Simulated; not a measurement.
# N₂ (triplet): correlated methods under varied settings at distance N1–N2 = 1.266 Å, part 2 of 2

Gaussian basis; the settings change from run to run. Earlier steps stand in the parts before.

## Step 8: NEVPT4(SD)(6,7)/6-31G*

Contents of in.yaml:

```yaml
crystal:
  periodic: [false, false, false]
  atoms:
    - {symbol: N, position_ang: [0.000000, 0.000000, 0.000000]}
    - {symbol: N, position_ang: [0.000000, 0.000000, 1.266308]}
basis:
  gaussian: {orbitals: "6-31G*"}
magnetization: {spin_polarized: false, initial_magnetization: 2}
correlation: {method: fic_nevpt4_sd, electrons: valence, active_space: {window: {electrons: 6, orbitals: 7}, states: [{multiplicity: 3, weights: [1, 1]}], root: 1}}
```

Started as:

```
$ dft run in.yaml --threads 1 --pin off --events-out ev --progress --plain --max-ram 2393MiB
```

The log of the run:

```text
Functional definition: HF
  name "HF"
  cite "Fock, Z. Phys. 61, 126 (1930) doi:10.1007/BF01340294"
  parent pbe
  exchange = exact_x
  correlation = 0
477 factors; integrals over basis functions are off by at most 1.0e-7 eV
mean field evaluation 1: about -2956.2832 eV, gradient 8.6e0 eV
mean field evaluation 2: about -2956.2838 eV, gradient 8.6e0 eV
mean field evaluation 4: about -2956.5855 eV, gradient 6.5e-1 eV
mean field evaluation 8: about -2956.5873 eV, gradient 1.3e-6 eV
mean field evaluation 16: about -2958.9050 eV, gradient 1.5e-1 eV
mean field evaluation 32: about -2958.9054 eV, gradient 7.1e-7 eV
mean field evaluation 64: about -2956.2828 eV, gradient 8.6e0 eV
mean field -2958.90539050 eV, -108.7377674827 hartree, gradient 2.2e-6 eV, S^2 2.000000; 10 other end points of the search recorded, 0 dependent functions left out
reference -2958.90539050 eV, -108.7377674827 hartree; 8, 6 occupied and 22, 24 virtual orbitals, 477 factors
state -2962.07251584 eV, -108.8541571924 hartree
state -2960.60056042 eV, -108.8000638284 hartree
state -2962.07251584 eV, -108.8541571924 hartree; corrected -2967.41503100 eV, -109.0504910032 hartree
state -2960.60056042 eV, -108.8000638284 hartree; corrected -2966.03036281 eV, -108.9996053858 hartree
Total energy: -2966.03036281 eV, -108.9996053858 hartree
```

Wall time 7 s (1 thread of Arm Neoverse V1, shared host).

From the report: 308 determinants; active occupations (of the averaged states) 1.97, 1.49, 1.41, 0.66, 0.43, 0.03, 0.00.

## Step 9: CASCI(4,3)/6-31G

Contents of in.yaml:

```yaml
crystal:
  periodic: [false, false, false]
  atoms:
    - {symbol: N, position_ang: [0.000000, 0.000000, 0.000000]}
    - {symbol: N, position_ang: [0.000000, 0.000000, 1.266308]}
basis:
  gaussian: {orbitals: 6-31G}
magnetization: {spin_polarized: false, initial_magnetization: 2}
correlation: {active_space: {window: {electrons: 4, orbitals: 3}, fixed_orbitals: true, states: [{multiplicity: 3, weights: [1, 0.5]}]}}
output: {forces: true}
```

Same command.

The log of the run:

```text
Functional definition: HF
  name "HF"
  cite "Fock, Z. Phys. 61, 126 (1930) doi:10.1007/BF01340294"
  parent pbe
  exchange = exact_x
  correlation = 0
405 factors; integrals over basis functions are off by at most 2.7e-8 eV
mean field evaluation 1: about -2955.0536 eV, gradient 8.9e0 eV
mean field evaluation 2: about -2955.0629 eV, gradient 9.0e0 eV
mean field evaluation 4: about -2955.4071 eV, gradient 5.4e-1 eV
mean field evaluation 8: about -2955.4083 eV, gradient 1.7e-4 eV
mean field evaluation 16: about -2957.3220 eV, gradient 2.9e0 eV
mean field evaluation 32: about -2957.3863 eV, gradient 5.6e-1 eV
mean field evaluation 64: about -2955.4083 eV, gradient 4.4e-4 eV
mean field -2957.38309218 eV, -108.6818240514 hartree, gradient 1.8e-6 eV, S^2 2.000000; 9 other end points of the search recorded, 0 dependent functions left out
reference -2957.38309218 eV, -108.6818240514 hartree; 8, 6 occupied and 10, 12 virtual orbitals, 405 factors
state -2957.38309218 eV, -108.6818240514 hartree
state -2956.04561386 eV, -108.6326726298 hartree
the calculation of the forces begins
Total energy: -2956.93726608 eV, -108.6654402442 hartree
Atom 0 at     0.000000     0.000000     0.000000 Å, force    -0.000000     0.000000     0.643450 eV/Å
Atom 1 at     0.000000     0.000000     1.266308 Å, force     0.000000    -0.000000    -0.643450 eV/Å
Dipole moment:     0.000000     0.000000    -0.000000 e Å
```

Wall time 0.24 s (1 thread of Arm Neoverse V1, shared host).

From the report: 2 determinants; active occupations (of the averaged states) 1.67, 1.33, 1.00.

## Step 10: CCSDT(Q)/B/6-31G

Contents of in.yaml:

```yaml
crystal:
  periodic: [false, false, false]
  atoms:
    - {symbol: N, position_ang: [0.000000, 0.000000, 0.000000]}
    - {symbol: N, position_ang: [0.000000, 0.000000, 1.266308]}
basis:
  gaussian: {orbitals: 6-31G}
magnetization: {spin_polarized: false, initial_magnetization: 2}
hamiltonian: {xc: {name: PBE}}
correlation: {method: ccsdt_q_b, electrons: outside_noble_gas, diis_vectors: 12}
scf: {lower_state_search: light}
```

Same command.

The log of the run:

```text
Functional definition: PBE
  name "PBE"
  cite "Perdew, Burke & Ernzerhof, Phys. Rev. Lett. 77, 3865 (1996) doi:10.1103/PhysRevLett.77.3865"
  parent pbe
  parameter kappa = 0.804
  parameter beta = 0.06672455060314922
  exchange = pbe_x(kappa = kappa, mu = beta*pi^2/3)
  correlation = pbe_c(beta = beta)
405 factors; integrals over basis functions are off by at most 2.7e-8 eV
mean field evaluation 1: about -2967.8845 eV, gradient 1.4e1 eV
mean field evaluation 2: about -2967.8787 eV, gradient 1.4e1 eV
mean field evaluation 4: about -2969.2846 eV, gradient 2.2e0 eV
mean field evaluation 8: about -2968.3268 eV, gradient 5.1e0 eV
mean field evaluation 16: about -2969.3021 eV, gradient 2.6e-6 eV
mean field evaluation 32: about -2969.4787 eV, gradient 1.1e-6 eV
mean field evaluation 64: about -2969.3021 eV, gradient 2.0e-4 eV
mean field evaluation 96: about -2969.3021 eV, gradient 9.9e-2 eV
mean field -2969.47866651 eV, -109.1263282094 hartree, gradient 7.9e-7 eV, S^2 2.000000; 11 other end points of the search recorded, 0 dependent functions left out
mean field evaluation 128: about -2955.7044 eV, gradient 2.6e0 eV
mean field evaluation 160: about -2956.7211 eV, gradient 1.5e0 eV
mean field evaluation 192: about -2957.5682 eV, gradient 1.0e-4 eV
mean field evaluation 224: about -2957.4481 eV, gradient 1.2e-4 eV
2 core orbitals not correlated: weight in the atoms' cores, before any rotation towards them, 1.000 or more for the frozen orbitals, at most 0.000 for the correlated occupied ones
reference -2957.12830386 eV, -108.6724607532 hartree; 6, 4 occupied and 10, 12 virtual orbitals, 405 factors
second order -4.83432333 eV of doubles, -0.22714547 eV of singles
cycle   1  -4.94247557 eV  change    1.1e-1 eV  update   7.1e-2
cycle   2  -5.23953129 eV  change   -3.0e-1 eV  update   3.9e-2
cycle   3  -5.41090428 eV  change   -1.7e-1 eV  update   2.9e-2
cycle   4  -5.44001082 eV  change   -2.9e-2 eV  update   2.5e-2
cycle   5  -5.48950600 eV  change   -4.9e-2 eV  update   2.5e-2
cycle   6  -5.90702166 eV  change   -4.2e-1 eV  update   2.4e-2
cycle   7  -6.05997123 eV  change   -1.5e-1 eV  update   1.2e-2
cycle   8  -6.06713597 eV  change   -7.2e-3 eV  update   3.8e-3
cycle   9  -6.12111218 eV  change   -5.4e-2 eV  update   2.4e-3
cycle  10  -6.07634293 eV  change    4.5e-2 eV  update   2.0e-3
cycle  11  -6.10595835 eV  change   -3.0e-2 eV  update   1.4e-3
cycle  12  -6.09652042 eV  change    9.4e-3 eV  update   7.7e-4
cycle  13  -6.09734658 eV  change   -8.3e-4 eV  update   1.2e-4
cycle  14  -6.09573195 eV  change    1.6e-3 eV  update   1.5e-4
cycle  15  -6.09557522 eV  change    1.6e-4 eV  update   3.3e-5
cycle  16  -6.09538889 eV  change    1.9e-4 eV  update   1.9e-5
cycle  17  -6.09528866 eV  change    1.0e-4 eV  update   5.7e-6
cycle  18  -6.09530092 eV  change   -1.2e-5 eV  update   1.6e-6
cycle  19  -6.09530939 eV  change   -8.5e-6 eV  update   7.0e-7
cycle  20  -6.09530764 eV  change    1.7e-6 eV  update   1.7e-7
cycle  21  -6.09530888 eV  change   -1.2e-6 eV  update   1.2e-7
cycle  22  -6.09530935 eV  change   -4.7e-7 eV  update   6.3e-8
perturbative correction -0.08420813 eV, -0.0030945917 hartree
WARN: these amplitudes may be one of several solutions (largest doubles amplitude 0.95, level shift 0.00 eV)
Total energy: -2963.30782134 eV, -108.8995538321 hartree
```

It took 5.5 s on 1 thread of Arm Neoverse V1, shared host.

From the report: correlation -6.1795 eV; T1 0.014; largest double amplitude 0.95. The orbitals are Kohn-Sham ones, so correlation energy and T1 don't compare with those on Hartree-Fock orbitals. The report flags that the cluster equations may have other roots.

## Step 11: All runs side by side

Where basis and cores are those of an earlier FCI/6-31G run (-2963.2968 eV), and the records show the same count of frozen orbitals and kind of state, the miss against it is given; a blank cell means that this couldn't be shown. † marks a result that the program doubts.

| level | correlated | functions | energy (eV) | from FCI (meV) | time |
| --- | --- | --- | --- | --- | --- |
| HF (UHF)/aug-cc-pVDZ |  | 46 | -2959.7465 |  | 1.1 s |
| CCSD(T) on UHF/cc-pVDZ (relativity set) † | outside noble gas | 28 | -2968.7441 |  | 1.7 s |
| CASSCF(6,4)/6-31G (excited root 2 of an average) |  | 18 | -2955.3883 |  | 0.09 s |
| MRCISD+Q(8,7)/6-31G (excited root 1 of an average) | valence | 18 | -2961.7361 |  | 4.7 s |
| CISD/6-31++G** | outside noble gas | 38 | -2966.3636 |  | 3.6 s |
| CCSDT on ROHF/6-31G † | all | 18 | -2963.3097 |  | 2.9 s |
| NEVPT4(SD)(6,7)/6-31G* (excited root 1 of an average) | valence | 30 | -2966.0304 |  | 7 s |
| CASCI(4,3)/6-31G (mean of several states) |  | 18 | -2956.9373 |  | 0.24 s |
| CCSDT(Q)/B/6-31G (on PBE orbitals) † | outside noble gas | 18 | -2963.3078 | -11.0 | 5.5 s |

## Step 12: Outcome

What follows sums up all 2 parts.

```
quantity                                                       value
    runs                                                           9
quickest    CASSCF(6,4)/6-31G (excited root 2 of an average), 0.09 s
 slowest  NEVPT4(SD)(6,7)/6-31G* (excited root 1 of an average), 7 s
```

Total energies in different bases, with other cores or another treatment of relativity can't be set against each other. NEVPT4(SD)(6,7)/6-31G* (excited root 1 of an average) took 78 times as long as CASSCF(6,4)/6-31G (excited root 2 of an average); the jobs differ in more than the method. Cores frozen from Kohn-Sham orbitals shift the total energy.

Huber and Herzberg's tables give the ground state of this molecule as 1Σg+; the runs here treat another spin state.
